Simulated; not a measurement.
We consider 1T (CdI2-type) ZrS₂, described by PBE0-D3(BJ) (PAW).

Settings: plane-wave cutoff 460 eV, 9×9×4 k mesh (along the axes of the cell as run), Fermi–Dirac smearing 0.01 eV, scalar-relativistic PAW data made under PBE.

Cell (relaxed at this level):

```
CELL_PARAMETERS angstrom
      1.81441    -3.14266     0.00000
      1.81441     3.14266     0.00000
      0.00000     0.00000     5.67609
ATOMIC_POSITIONS crystal
  Zr 0.00000 0.00000 0.00000
  S  0.33333 0.66667 0.25419
  S  0.66667 0.33333 0.74581
```

### Question
Predict the band gap and smallest direct gap on the k points sampled.

### Answer

- band gap: 2.11 eV
- smallest direct gap on the k points sampled: 2.93 eV

Measured, for comparison: band gap 1.7 eV (temperature not stated, no zero-point or thermal correction, fundamental, indirect, our sources range from 1.68 to 1.78; as tabulated in Rybak et al. (2022), arXiv:2210.12074).

Spin–orbit coupling is not included.

Computed values are for the static lattice.
